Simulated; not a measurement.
**Li2− (quartet): r2SCAN, PBE0 over a scan of the distance Li1–Li2, aug-cc-pVTZ**

Aim: run Li2− (quartet) with these functionals over a scan of the distance Li1–Li2, and hold them against the top wave-function level at the same points.

Program: an electronic-structure code, Gaussian basis. Level of theory: aug-cc-pVTZ, all electrons in the functionals. These are calculated values, not measurements.

To be run: r2SCAN, PBE0, at 2.589 Å; 2.960 Å; 3.251 Å; 3.521 Å; 4.040 Å; 4.428 Å; 5.160 Å; 6.033 Å; 7.289 Å; 8.731 Å; 11.089 Å.

32 further runs of the same task are left out: 17 for a known fault of the program, 11 that didn't finish, 4 set aside as unsound or not needed.

## 1. What is computed

The geometry derives from a PBE0/def2-TZVPD stationary point (not a proven minimum). One bond is set to the value named and the two fragments are kept rigid.

2 atoms, charge -1, spin multiplicity 4.

Atoms are counted from 1 here; the program's logs count them from 0.

No contacts short enough for the rule that draws bonds.

No dispersion term is added.

The geometry shown and the zero of energy belong to the point 3.251 Å. The yardstick, FCI, and other wave-function levels (R restricted, U unrestricted, valence and pair active spaces) come from earlier runs.

## 2. r2SCAN, 2.589 Å

in.yaml reads:

```yaml
crystal:
  periodic: [false, false, false]
  atoms:
    - {symbol: Li, position_ang: [0.000000, 0.000000, 0.000000]}
    - {symbol: Li, position_ang: [0.000000, 0.000000, 2.589000]}
basis:
  gaussian: {orbitals: aug-cc-pVTZ}
total_charge: -1
magnetization: {spin_polarized: true, initial_magnetization: 3}
hamiltonian: {xc: {name: r2SCAN}}
output: {forces: true}
```

Started as:

```
> dft run in.yaml --threads 1 --pin off --events-out ev --progress --plain --max-ram 2393MiB
```

What it wrote, shortened:

```text
Functional definition: r2SCAN
  name "r2SCAN"
  cite "Furness, Kaplan, Ning, Perdew & Sun, J. Phys. Chem. Lett. 11, 8208 (2020) doi:10.1021/acs.jpclett.0c02405"
  cite "Furness, Kaplan, Ning, Perdew & Sun, J. Phys. Chem. Lett. 11, 9248 (2020) doi:10.1021/acs.jpclett.0c03077"
  parent r2scan
[...]
308 factors; their error is unknown
[...]
mean field -407.36803595 eV, -14.9704991972 hartree, gradient 7.1e-6 eV, S^2 3.750020; 17 other end points of the search recorded, 0 dependent functions left out
[...]
reference -407.36824410 eV, -14.9705068465 hartree; 5, 2 occupied and 87, 90 virtual orbitals, 308 factors
Total energy: -407.36824410 eV, -14.9705068465 hartree
Atom 0 at     0.000000     0.000000     0.000000 Å, force     0.000000     0.000000    -0.476028 eV/Å
Atom 1 at     0.000000     0.000000     2.589000 Å, force    -0.000000    -0.000000     0.476028 eV/Å
Dipole moment:     0.000000     0.000000     0.000000 e Å
```

Run time: 48 s. Hardware: 1 thread of Arm Neoverse V1, shared host.

From the report: ⟨S²⟩ of the determinant 3.750 (pure quartet: 3.75).

## 3. r2SCAN, 2.960 Å

Changes to in.yaml since step 2:

```diff
@@ -4,3 +4,3 @@
     - {symbol: Li, position_ang: [0.000000, 0.000000, 0.000000]}
-    - {symbol: Li, position_ang: [0.000000, 0.000000, 2.589000]}
+    - {symbol: Li, position_ang: [0.000000, 0.000000, 2.960000]}
 basis:
```

Same command.

What it wrote, shortened:

```text
Functional definition: r2SCAN
  name "r2SCAN"
  cite "Furness, Kaplan, Ning, Perdew & Sun, J. Phys. Chem. Lett. 11, 8208 (2020) doi:10.1021/acs.jpclett.0c02405"
  cite "Furness, Kaplan, Ning, Perdew & Sun, J. Phys. Chem. Lett. 11, 9248 (2020) doi:10.1021/acs.jpclett.0c03077"
  parent r2scan
[...]
308 factors; their error is unknown
[...]
mean field -407.46579455 eV, -14.9740917596 hartree, gradient 2.0e-6 eV, S^2 3.750018; 19 other end points of the search recorded, 0 dependent functions left out
[...]
reference -407.46598622 eV, -14.9740988032 hartree; 5, 2 occupied and 87, 90 virtual orbitals, 308 factors
Total energy: -407.46598622 eV, -14.9740988032 hartree
Atom 0 at     0.000000     0.000000     0.000000 Å, force     0.000000    -0.000000    -0.099060 eV/Å
Atom 1 at     0.000000     0.000000     2.960000 Å, force    -0.000000     0.000000     0.099060 eV/Å
Dipole moment:     0.000000     0.000000    -0.000000 e Å
```

Wall time 47 s (1 thread of Arm Neoverse V1, shared host).

From the report: ⟨S²⟩ of the determinant 3.750 (pure quartet: 3.75).

## 4. r2SCAN, 3.251 Å

Changes to in.yaml since step 3:

```diff
@@ -4,3 +4,3 @@
     - {symbol: Li, position_ang: [0.000000, 0.000000, 0.000000]}
-    - {symbol: Li, position_ang: [0.000000, 0.000000, 2.960000]}
+    - {symbol: Li, position_ang: [0.000000, 0.000000, 3.250800]}
 basis:
```

Launched as before.

What it wrote, shortened:

```text
Functional definition: r2SCAN
  name "r2SCAN"
  cite "Furness, Kaplan, Ning, Perdew & Sun, J. Phys. Chem. Lett. 11, 8208 (2020) doi:10.1021/acs.jpclett.0c02405"
  cite "Furness, Kaplan, Ning, Perdew & Sun, J. Phys. Chem. Lett. 11, 9248 (2020) doi:10.1021/acs.jpclett.0c03077"
  parent r2scan
[...]
308 factors; their error is unknown
[...]
mean field -407.47179235 eV, -14.9743121745 hartree, gradient 9.3e-6 eV, S^2 3.750017; 21 other end points of the search recorded, 0 dependent functions left out
[...]
reference -407.47198280 eV, -14.9743191734 hartree; 5, 2 occupied and 87, 90 virtual orbitals, 308 factors
Total energy: -407.47198280 eV, -14.9743191734 hartree
Atom 0 at     0.000000     0.000000     0.000000 Å, force    -0.000000    -0.000000     0.041807 eV/Å
Atom 1 at     0.000000     0.000000     3.250800 Å, force     0.000000     0.000000    -0.041807 eV/Å
Dipole moment:    -0.000000    -0.000000    -0.000000 e Å
```

It took 41 s on 1 thread of Arm Neoverse V1, shared host.

From the report: ⟨S²⟩ of the determinant 3.750 (pure quartet: 3.75).

## 5. r2SCAN, 3.521 Å

Changes to in.yaml since step 4:

```diff
@@ -4,3 +4,3 @@
     - {symbol: Li, position_ang: [0.000000, 0.000000, 0.000000]}
-    - {symbol: Li, position_ang: [0.000000, 0.000000, 3.250800]}
+    - {symbol: Li, position_ang: [0.000000, 0.000000, 3.521000]}
 basis:
```

Launched as before.

What it wrote, shortened:

```text
Functional definition: r2SCAN
  name "r2SCAN"
  cite "Furness, Kaplan, Ning, Perdew & Sun, J. Phys. Chem. Lett. 11, 8208 (2020) doi:10.1021/acs.jpclett.0c02405"
  cite "Furness, Kaplan, Ning, Perdew & Sun, J. Phys. Chem. Lett. 11, 9248 (2020) doi:10.1021/acs.jpclett.0c03077"
  parent r2scan
[...]
308 factors; their error is unknown
[...]
mean field -407.45080653 eV, -14.9735409600 hartree, gradient 1.4e-6 eV, S^2 3.750017; 17 other end points of the search recorded, 0 dependent functions left out
[...]
reference -407.45099908 eV, -14.9735480358 hartree; 5, 2 occupied and 87, 90 virtual orbitals, 308 factors
Total energy: -407.45099908 eV, -14.9735480358 hartree
Atom 0 at     0.000000     0.000000     0.000000 Å, force     0.000000    -0.000000     0.105539 eV/Å
Atom 1 at     0.000000     0.000000     3.521000 Å, force    -0.000000     0.000000    -0.105539 eV/Å
Dipole moment:     0.000000     0.000000     0.000000 e Å
```

It took 41 s on 1 thread of Arm Neoverse V1, shared host.

From the report: ⟨S²⟩ of the determinant 3.750 (pure quartet: 3.75).

From 3.251 Å: +0.5 kcal/mol.

## 6. r2SCAN, 4.040 Å

in.yaml reads:

```yaml
crystal:
  periodic: [false, false, false]
  atoms:
    - {symbol: Li, position_ang: [0.000000, 0.000000, 0.000000]}
    - {symbol: Li, position_ang: [0.000000, 0.000000, 4.040000]}
basis:
  gaussian: {orbitals: aug-cc-pVTZ}
total_charge: -1
magnetization: {spin_polarized: true, initial_magnetization: 3}
hamiltonian: {xc: {name: r2SCAN}}
```

Same command.

What it wrote, shortened:

```text
Functional definition: r2SCAN
  name "r2SCAN"
  cite "Furness, Kaplan, Ning, Perdew & Sun, J. Phys. Chem. Lett. 11, 8208 (2020) doi:10.1021/acs.jpclett.0c02405"
  cite "Furness, Kaplan, Ning, Perdew & Sun, J. Phys. Chem. Lett. 11, 9248 (2020) doi:10.1021/acs.jpclett.0c03077"
  parent r2scan
[...]
308 factors; their error is unknown
[...]
mean field -407.42511822 eV, -14.9725969319 hartree, gradient 8.3e-7 eV, S^2 3.750016; 16 other end points of the search recorded, 0 dependent functions left out
reference -407.42543943 eV, -14.9726087360 hartree; 5, 2 occupied and 87, 90 virtual orbitals, 308 factors
Total energy: -407.42543943 eV, -14.9726087360 hartree
```

Wall time 33 s (1 thread of Arm Neoverse V1, shared host).

From the report: ⟨S²⟩ of the determinant 3.750 (pure quartet: 3.75).

From 3.251 Å: +1.1 kcal/mol.

## 7. r2SCAN, 4.428 Å

in.yaml reads:

```yaml
crystal:
  periodic: [false, false, false]
  atoms:
    - {symbol: Li, position_ang: [0.000000, 0.000000, 0.000000]}
    - {symbol: Li, position_ang: [0.000000, 0.000000, 4.428000]}
basis:
  gaussian: {orbitals: aug-cc-pVTZ}
total_charge: -1
magnetization: {spin_polarized: true, initial_magnetization: 3}
hamiltonian: {xc: {name: r2SCAN}}
output: {forces: true}
```

Launched as before.

What it wrote, shortened:

```text
Functional definition: r2SCAN
  name "r2SCAN"
  cite "Furness, Kaplan, Ning, Perdew & Sun, J. Phys. Chem. Lett. 11, 8208 (2020) doi:10.1021/acs.jpclett.0c02405"
  cite "Furness, Kaplan, Ning, Perdew & Sun, J. Phys. Chem. Lett. 11, 9248 (2020) doi:10.1021/acs.jpclett.0c03077"
  parent r2scan
[...]
308 factors; their error is unknown
[...]
mean field -407.39380394 eV, -14.9714461533 hartree, gradient 6.5e-6 eV, S^2 3.750016; 16 other end points of the search recorded, 0 dependent functions left out
[...]
reference -407.39410297 eV, -14.9714571424 hartree; 5, 2 occupied and 87, 90 virtual orbitals, 308 factors
Total energy: -407.39410297 eV, -14.9714571424 hartree
Atom 0 at     0.000000     0.000000     0.000000 Å, force    -0.000000     0.000000     0.084597 eV/Å
Atom 1 at     0.000000     0.000000     4.428000 Å, force     0.000000    -0.000000    -0.084597 eV/Å
Dipole moment:     0.000000     0.000000     0.000000 e Å
```

Run time: 39 s. Hardware: 1 thread of Arm Neoverse V1, shared host.

From the report: ⟨S²⟩ of the determinant 3.750 (pure quartet: 3.75).

From 3.251 Å: +1.8 kcal/mol.

## 8. r2SCAN, 5.160 Å

in.yaml reads:

```yaml
crystal:
  periodic: [false, false, false]
  atoms:
    - {symbol: Li, position_ang: [0.000000, 0.000000, 0.000000]}
    - {symbol: Li, position_ang: [0.000000, 0.000000, 5.160000]}
basis:
  gaussian: {orbitals: aug-cc-pVTZ}
total_charge: -1
magnetization: {spin_polarized: true, initial_magnetization: 3}
hamiltonian: {xc: {name: r2SCAN}}
```

Same command.

What it wrote, shortened:

```text
Functional definition: r2SCAN
  name "r2SCAN"
  cite "Furness, Kaplan, Ning, Perdew & Sun, J. Phys. Chem. Lett. 11, 8208 (2020) doi:10.1021/acs.jpclett.0c02405"
  cite "Furness, Kaplan, Ning, Perdew & Sun, J. Phys. Chem. Lett. 11, 9248 (2020) doi:10.1021/acs.jpclett.0c03077"
  parent r2scan
[...]
308 factors; their error is unknown
[...]
mean field -407.33477199 eV, -14.9692767691 hartree, gradient 4.8e-6 eV, S^2 3.750017; 15 other end points of the search recorded, 0 dependent functions left out
reference -407.33504536 eV, -14.9692868155 hartree; 5, 2 occupied and 87, 90 virtual orbitals, 308 factors
Total energy: -407.33504536 eV, -14.9692868155 hartree
```

It took 33 s on 1 thread of Arm Neoverse V1, shared host.

From the report: ⟨S²⟩ of the determinant 3.750 (pure quartet: 3.75).

From 3.251 Å: +3.2 kcal/mol.

## 9. r2SCAN, 6.033 Å

Changes to in.yaml since step 8:

```diff
@@ -4,3 +4,3 @@
     - {symbol: Li, position_ang: [0.000000, 0.000000, 0.000000]}
-    - {symbol: Li, position_ang: [0.000000, 0.000000, 5.160000]}
+    - {symbol: Li, position_ang: [0.000000, 0.000000, 6.033000]}
 basis:
```

The command is unchanged.

What it wrote, shortened:

```text
Functional definition: r2SCAN
  name "r2SCAN"
  cite "Furness, Kaplan, Ning, Perdew & Sun, J. Phys. Chem. Lett. 11, 8208 (2020) doi:10.1021/acs.jpclett.0c02405"
  cite "Furness, Kaplan, Ning, Perdew & Sun, J. Phys. Chem. Lett. 11, 9248 (2020) doi:10.1021/acs.jpclett.0c03077"
  parent r2scan
[...]
308 factors; their error is unknown
[...]
mean field -407.28131610 eV, -14.9673123015 hartree, gradient 3.0e-6 eV, S^2 3.750018; 15 other end points of the search recorded, 0 dependent functions left out
reference -407.28157413 eV, -14.9673217839 hartree; 5, 2 occupied and 87, 90 virtual orbitals, 308 factors
Total energy: -407.28157413 eV, -14.9673217839 hartree
```

It took 33 s on 1 thread of Arm Neoverse V1, shared host.

From the report: ⟨S²⟩ of the determinant 3.750 (pure quartet: 3.75).

From 3.251 Å: +4.4 kcal/mol.

## 10. r2SCAN, 7.289 Å

in.yaml reads:

```yaml
crystal:
  periodic: [false, false, false]
  atoms:
    - {symbol: Li, position_ang: [0.000000, 0.000000, 0.000000]}
    - {symbol: Li, position_ang: [0.000000, 0.000000, 7.289000]}
basis:
  gaussian: {orbitals: aug-cc-pVTZ}
total_charge: -1
magnetization: {spin_polarized: true, initial_magnetization: 3}
hamiltonian: {xc: {name: r2SCAN}}
output: {forces: true}
```

Launched as before.

What it wrote, shortened:

```text
Functional definition: r2SCAN
  name "r2SCAN"
  cite "Furness, Kaplan, Ning, Perdew & Sun, J. Phys. Chem. Lett. 11, 8208 (2020) doi:10.1021/acs.jpclett.0c02405"
  cite "Furness, Kaplan, Ning, Perdew & Sun, J. Phys. Chem. Lett. 11, 9248 (2020) doi:10.1021/acs.jpclett.0c03077"
  parent r2scan
[...]
308 factors; their error is unknown
[...]
mean field -407.23865945 eV, -14.9657446984 hartree, gradient 4.7e-8 eV, S^2 3.750019; 14 other end points of the search recorded, 0 dependent functions left out
[...]
reference -407.23890997 eV, -14.9657539050 hartree; 5, 2 occupied and 87, 90 virtual orbitals, 308 factors
Total energy: -407.23890997 eV, -14.9657539050 hartree
Atom 0 at     0.000000     0.000000     0.000000 Å, force     0.000000    -0.000000     0.020336 eV/Å
Atom 1 at     0.000000     0.000000     7.289000 Å, force    -0.000000     0.000000    -0.020336 eV/Å
Dipole moment:     0.000000     0.000000    -0.000000 e Å
```

It took 33 s on 1 thread of Arm Neoverse V1, shared host.

From the report: ⟨S²⟩ of the determinant 3.750 (pure quartet: 3.75).

From 3.251 Å: +5.4 kcal/mol.

## 11. r2SCAN, 8.731 Å

Changes to in.yaml since step 10:

```diff
@@ -4,3 +4,3 @@
     - {symbol: Li, position_ang: [0.000000, 0.000000, 0.000000]}
-    - {symbol: Li, position_ang: [0.000000, 0.000000, 7.289000]}
+    - {symbol: Li, position_ang: [0.000000, 0.000000, 8.731000]}
 basis:
```

Same command.

What it wrote, shortened:

```text
Functional definition: r2SCAN
  name "r2SCAN"
  cite "Furness, Kaplan, Ning, Perdew & Sun, J. Phys. Chem. Lett. 11, 8208 (2020) doi:10.1021/acs.jpclett.0c02405"
  cite "Furness, Kaplan, Ning, Perdew & Sun, J. Phys. Chem. Lett. 11, 9248 (2020) doi:10.1021/acs.jpclett.0c03077"
  parent r2scan
[...]
308 factors; their error is unknown
[...]
mean field -407.22558865 eV, -14.9652643556 hartree, gradient 1.3e-8 eV, S^2 3.750019; 14 other end points of the search recorded, 0 dependent functions left out
[...]
reference -407.22584133 eV, -14.9652736414 hartree; 5, 2 occupied and 87, 90 virtual orbitals, 308 factors
Total energy: -407.22584133 eV, -14.9652736414 hartree
Atom 0 at     0.000000     0.000000     0.000000 Å, force    -0.000000     0.000000     0.000035 eV/Å
Atom 1 at     0.000000     0.000000     8.731000 Å, force     0.000000    -0.000000    -0.000035 eV/Å
Dipole moment:     0.000000     0.000000     0.000000 e Å
```

Run time: 34 s. Hardware: 1 thread of Arm Neoverse V1, shared host.

From the report: ⟨S²⟩ of the determinant 3.750 (pure quartet: 3.75).

From 3.251 Å: +5.7 kcal/mol.

## 12. r2SCAN, 11.089 Å

Changes to in.yaml since step 11:

```diff
@@ -4,3 +4,3 @@
     - {symbol: Li, position_ang: [0.000000, 0.000000, 0.000000]}
-    - {symbol: Li, position_ang: [0.000000, 0.000000, 8.731000]}
+    - {symbol: Li, position_ang: [0.000000, 0.000000, 11.089000]}
 basis:
```

Launched as before.

What it wrote, shortened:

```text
Functional definition: r2SCAN
  name "r2SCAN"
  cite "Furness, Kaplan, Ning, Perdew & Sun, J. Phys. Chem. Lett. 11, 8208 (2020) doi:10.1021/acs.jpclett.0c02405"
  cite "Furness, Kaplan, Ning, Perdew & Sun, J. Phys. Chem. Lett. 11, 9248 (2020) doi:10.1021/acs.jpclett.0c03077"
  parent r2scan
[...]
308 factors; their error is unknown
[...]
mean field -407.24250269 eV, -14.9658859352 hartree, gradient 7.2e-12 eV, S^2 3.750020; 15 other end points of the search recorded, 0 dependent functions left out
[...]
reference -407.24276355 eV, -14.9658955215 hartree; 5, 2 occupied and 87, 90 virtual orbitals, 308 factors
Total energy: -407.24276355 eV, -14.9658955215 hartree
Atom 0 at     0.000000     0.000000     0.000000 Å, force    -0.000000     0.000000    -0.011808 eV/Å
Atom 1 at     0.000000     0.000000    11.089000 Å, force     0.000000    -0.000000     0.011808 eV/Å
Dipole moment:    -0.000000     0.000000    -0.000000 e Å
```

Wall time 77 s (1 thread of Arm Neoverse V1, shared host).

From the report: ⟨S²⟩ of the determinant 3.750 (pure quartet: 3.75).

From 3.251 Å: +5.3 kcal/mol.

[end of part 1 of 3]
